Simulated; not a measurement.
With PBE in a plane-wave PAW code, TiAl in the L1₀ or tetragonal B2 structure (P4/mmm) relaxes to a = 2.822 Å, c = 4.077 Å. Al has 12 nearest neighbours from 2.82 Å (cuboctahedral); Ti has 12 nearest neighbours from 2.82 Å (cuboctahedral). Its formation energy from the elements is -0.40 eV/atom, with no fitted shifts.

Electronic character: metallic (no gap).

An equation-of-state fit gives a bulk modulus of 113 GPa.

Measured, for comparison: c (Å) 4.077 [temperature not stated; as given in Rajendra R. Zope, Y. Mishin, Physical review. B, Condensed matter (2003), arXiv:cond-mat/0306298] against 4.077; ΔH_f (eV/atom) -0.38 [temperature not stated; as given in Rajendra R. Zope, Y. Mishin, Physical review. B, Condensed matter (2003), arXiv:cond-mat/0306298] against -0.40. The calculation is for a static lattice.

The PBE relaxation kept the symmetry of its start. No spin polarisation was allowed. Axis ratios of metals converge slowly with the k-mesh, so a and c are less sure than the volume. The references are the lowest solids computed at this level, not always the standard phases.

Potentials: the later of the program's two PAW sets.
